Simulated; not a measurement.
# SiSO (singlet): one geometry, many settings

What do other methods and options give for SiSO (singlet) at this geometry, and how long do they take?

Program: an electronic-structure code, Gaussian basis. Level of theory: the settings change from run to run. These are calculated values, not measurements.

15 further runs of the same task are left out: 6 for a known fault of the program, 2 that didn't finish, 7 set aside as unsound or not needed.

## 1. What is computed

The geometry is a PBE0/def2-TZVP stationary point (not a proven minimum).

3 atoms, charge 0, spin multiplicity 1.

Atoms are counted from 1 here; the program's logs count them from 0.

Bond lengths: O1–Si2 1.507 Å, Si2–S3 1.915 Å. Angles: O1–Si2–S3 180.0°.

Geometry (Å):

```tsv
atom	x (Å)	y (Å)	z (Å)
O1	0.0000	0.0000	1.6430
Si2	0.0000	0.0000	0.1360
S3	0.0000	0.0000	-1.7790
```

## 2. HF/6-31G

File in.yaml:

```yaml
crystal:
  periodic: [false, false, false]
  atoms:
    - {symbol: O, position_ang: [0.000000, 0.000000, 1.643000]}
    - {symbol: Si, position_ang: [0.000000, 0.000000, 0.136000]}
    - {symbol: S, position_ang: [0.000000, 0.000000, -1.779000]}
basis:
  gaussian: {orbitals: 6-31G}
magnetization: {spin_polarized: false}
hamiltonian: {xc: hf}
output: {orbitals: {seedname: orbitals}}
```

Started as:

```bash
$ dft run in.yaml --threads 1 --pin off --events-out ev --progress --plain --max-ram 2393MiB
```

The log of the run:

```text
Functional definition: HF
  name "HF"
  cite "Fock, Z. Phys. 61, 126 (1930) doi:10.1007/BF01340294"
  parent pbe
  exchange = exact_x
  correlation = 0
356 factors; integrals over basis functions are off by at most 7.9e-5 eV
mean field evaluation 1: about -20707.9486 eV, gradient 4.2e1 eV
mean field evaluation 2: about -20708.0343 eV, gradient 4.2e1 eV
mean field evaluation 4: about -20712.1428 eV, gradient 4.1e0 eV
mean field evaluation 8: about -20712.2216 eV, gradient 1.1e-1 eV
mean field -20712.22163843 eV, -761.1601059641 hartree, gradient 1.1e-5 eV, S^2 0.000000; 0 other end points of the search recorded, 0 dependent functions left out
reference -20712.22163843 eV, -761.1601059641 hartree; 19, 19 occupied and 16, 16 virtual orbitals, 356 factors
Total energy: -20712.22163843 eV, -761.1601059641 hartree
```

Run time: 0.83 s. Hardware: 1 thread of AMD EPYC, shared host.

## 3. HF/def2-SVPD

Edit in.yaml of step 2 so:

```diff
@@ -7,5 +7,6 @@
 basis:
-  gaussian: {orbitals: 6-31G}
+  gaussian: {orbitals: def2-SVPD}
 magnetization: {spin_polarized: false}
 hamiltonian: {xc: hf}
+scf: {lower_state_search: off}
 output: {orbitals: {seedname: orbitals}}
```

Launched as before.

The log of the run:

```text
Functional definition: HF
  name "HF"
  cite "Fock, Z. Phys. 61, 126 (1930) doi:10.1007/BF01340294"
  parent pbe
  exchange = exact_x
  correlation = 0
these checks for a lower state are left out or cut short: stability, starts, cluster_reference, orbital_swaps, neighbouring_geometries, increment
812 factors; their error is unknown
mean field evaluation 1: about -20705.1242 eV, gradient 4.3e1 eV
mean field evaluation 2: about -20705.4344 eV, gradient 4.4e1 eV
mean field evaluation 4: about -20709.1231 eV, gradient 1.3e0 eV
mean field evaluation 8: about -20709.8197 eV, gradient 2.6e-2 eV
mean field -20709.81967136 eV, -761.0718353026 hartree, gradient 3.9e-6 eV, S^2 0.000000; 0 other end points of the search recorded, 0 dependent functions left out
reference -20709.81967136 eV, -761.0718353026 hartree; 19, 19 occupied and 55, 55 virtual orbitals, 812 factors
Total energy: -20709.81967136 eV, -761.0718353026 hartree
Checks for a lower state left out: stability, starts, cluster_reference, orbital_swaps, neighbouring_geometries, increment
```

It took 1.1 s on 1 thread of AMD EPYC, shared host.

## 4. CISD/cc-pVDZ

File in.yaml:

```yaml
crystal:
  periodic: [false, false, false]
  atoms:
    - {symbol: O, position_ang: [0.000000, 0.000000, 1.643000]}
    - {symbol: Si, position_ang: [0.000000, 0.000000, 0.136000]}
    - {symbol: S, position_ang: [0.000000, 0.000000, -1.779000]}
basis:
  gaussian: {orbitals: cc-pVDZ}
correlation: {active_space: {ras: {orbitals: [8, 0, 31], electrons: 16, max_holes: 2, max_particles: 2}, fixed_orbitals: true}}
scf: {lower_state_search: full}
output: {forces: true}
```

The command is unchanged.

The log of the run (excerpt; [...] marks lines left out):

```text
Functional definition: HF
  name "HF"
  cite "Fock, Z. Phys. 61, 126 (1930) doi:10.1007/BF01340294"
  parent pbe
[...]
506 factors; integrals over basis functions are off by at most 7.5e-4 eV
[...]
mean field -20717.03851782 eV, -761.3371230168 hartree, gradient 2.3e-6 eV, S^2 0.000000; 0 other end points of the search recorded, 0 dependent functions left out
reference -20717.03851782 eV, -761.3371230168 hartree; 19, 19 occupied and 31, 31 virtual orbitals, 506 factors
state -20726.95413491 eV, -761.7015152237 hartree
[...]
Total energy: -20726.95413491 eV, -761.7015152237 hartree
Atom 0 at     0.000000     0.000000     1.643000 Å, force    -0.000000     0.000000     1.245036 eV/Å
Atom 1 at     0.000000     0.000000     0.136000 Å, force     0.000000    -0.000000    -0.579042 eV/Å
Atom 2 at     0.000000     0.000000    -1.779000 Å, force     0.000000     0.000000    -0.665994 eV/Å
Dipole moment:    -0.000000     0.000000    -0.234143 e Å
```

Run time: 7 s. Hardware: 1 thread of AMD EPYC, shared host.

From the report: 23,225 determinants.

## 5. MRCISD+Q(12,8)/6-31G

File in.yaml:

```yaml
crystal:
  periodic: [false, false, false]
  atoms:
    - {symbol: O, position_ang: [0.000000, 0.000000, 1.643000]}
    - {symbol: Si, position_ang: [0.000000, 0.000000, 0.136000]}
    - {symbol: S, position_ang: [0.000000, 0.000000, -1.779000]}
basis:
  gaussian: {orbitals: 6-31G}
correlation: {method: fic_mrcisd_q, electrons: outside_noble_gas, active_space: {window: {electrons: 12, orbitals: 8}}}
```

Launched as before.

The log of the run (excerpt; [...] marks lines left out):

```text
Functional definition: HF
  name "HF"
  cite "Fock, Z. Phys. 61, 126 (1930) doi:10.1007/BF01340294"
  parent pbe
[...]
356 factors; integrals over basis functions are off by at most 7.9e-5 eV
[...]
mean field -20712.22163843 eV, -761.1601059641 hartree, gradient 3.6e-6 eV, S^2 0.000000; 0 other end points of the search recorded, 0 dependent functions left out
reference -20712.22163843 eV, -761.1601059641 hartree; 19, 19 occupied and 16, 16 virtual orbitals, 356 factors
state -20714.12782206 eV, -761.2301569205 hartree
contracted CI cycle   1: correlation 0.00000000 eV, 0.0000000000 hartree, residual 1.79e1 eV
contracted CI cycle   2: correlation -4.25927936 eV, -0.1565256295 hartree, residual 4.47e0 eV
contracted CI cycle   3: correlation -4.57968311 eV, -0.1683002502 hartree, residual 1.44e0 eV
contracted CI cycle   4: correlation -4.61569867 eV, -0.1696237974 hartree, residual 5.17e-1 eV
contracted CI cycle   5: correlation -4.62033528 eV, -0.1697941898 hartree, residual 1.94e-1 eV
contracted CI cycle   6: correlation -4.62095791 eV, -0.1698170710 hartree, residual 7.59e-2 eV
contracted CI cycle   7: correlation -4.62104558 eV, -0.1698202927 hartree, residual 2.91e-2 eV
contracted CI cycle   8: correlation -4.62105991 eV, -0.1698208194 hartree, residual 1.18e-2 eV
contracted CI cycle   9: correlation -4.62106221 eV, -0.1698209039 hartree, residual 5.15e-3 eV
contracted CI cycle  10: correlation -4.62106267 eV, -0.1698209208 hartree, residual 2.29e-3 eV
contracted CI cycle  11: correlation -4.62106275 eV, -0.1698209239 hartree, residual 9.66e-4 eV
state -20714.12782206 eV, -761.2301569205 hartree; corrected -20719.17029588 eV, -761.4154644157 hartree
Total energy: -20719.17029588 eV, -761.4154644157 hartree
```

Wall time 14 s (1 thread of AMD EPYC, shared host); peak memory 0.28 GiB.

From the report: 784 determinants; active occupations 2.00, 2.00, 2.00, 2.00, 1.96, 1.95, 0.05, 0.05.

## 6. CASSCF(10,5)/cc-pVDZ

File in.yaml:

```yaml
crystal:
  periodic: [false, false, false]
  atoms:
    - {symbol: O, position_ang: [0.000000, 0.000000, 1.643000]}
    - {symbol: Si, position_ang: [0.000000, 0.000000, 0.136000]}
    - {symbol: S, position_ang: [0.000000, 0.000000, -1.779000]}
basis:
  gaussian: {orbitals: cc-pVDZ}
correlation: {active_space: {window: {electrons: 10, orbitals: 5}}}
output: {forces: true}
```

Same command.

The log of the run (excerpt; [...] marks lines left out):

```text
Functional definition: HF
  name "HF"
  cite "Fock, Z. Phys. 61, 126 (1930) doi:10.1007/BF01340294"
  parent pbe
[...]
506 factors; integrals over basis functions are off by at most 7.5e-4 eV
[...]
mean field -20717.03851782 eV, -761.3371230168 hartree, gradient 2.3e-6 eV, S^2 0.000000; 0 other end points of the search recorded, 0 dependent functions left out
reference -20717.03851782 eV, -761.3371230168 hartree; 19, 19 occupied and 31, 31 virtual orbitals, 506 factors
state -20717.03851782 eV, -761.3371230168 hartree
[...]
Total energy: -20717.03851782 eV, -761.3371230168 hartree
Atom 0 at     0.000000     0.000000     1.643000 Å, force     0.000000    -0.000000    -0.253799 eV/Å
Atom 1 at     0.000000     0.000000     0.136000 Å, force     0.000000     0.000000     0.362888 eV/Å
Atom 2 at     0.000000     0.000000    -1.779000 Å, force    -0.000000     0.000000    -0.109088 eV/Å
Dipole moment:     0.000000    -0.000000    -0.278439 e Å
```

Run time: 13 s. Hardware: 1 thread of AMD EPYC, shared host.

From the report: 1 determinant; active occupations 2.00, 2.00, 2.00, 2.00, 2.00. With so small a space the active step adds no correlation: the energy is the mean field's.

## 7. The runs in one table

Where basis and cores are those of an earlier RCCSDT(Q)/cc-pVDZ run (-20728.7901 eV), and the state is the same kind, the miss against it is given.

```tsv
level	correlated	functions	energy (eV)	from RCCSDT(Q) (meV)	time
HF/6-31G		35	-20712.2216		0.83 s
HF/def2-SVPD		74	-20709.8197		1.1 s
CISD/cc-pVDZ	outside noble gas	50	-20726.9541	1836.0	7 s
MRCISD+Q(12,8)/6-31G	outside noble gas	35	-20719.1703		14 s
CASSCF(10,5)/cc-pVDZ		50	-20717.0385	11751.6	13 s
```

## 8. What came out

```
quantity                       value
    runs                           5
quickest            HF/6-31G, 0.83 s
 slowest  MRCISD+Q(12,8)/6-31G, 14 s
```

What this shows: Total energies in different bases, with other cores or another treatment of relativity can't be set against each other. MRCISD+Q(12,8)/6-31G took 16 times as long as HF/6-31G; the jobs differ in more than the method. Hartree-Fock, CASSCF and CASCI lack dynamic correlation by design.
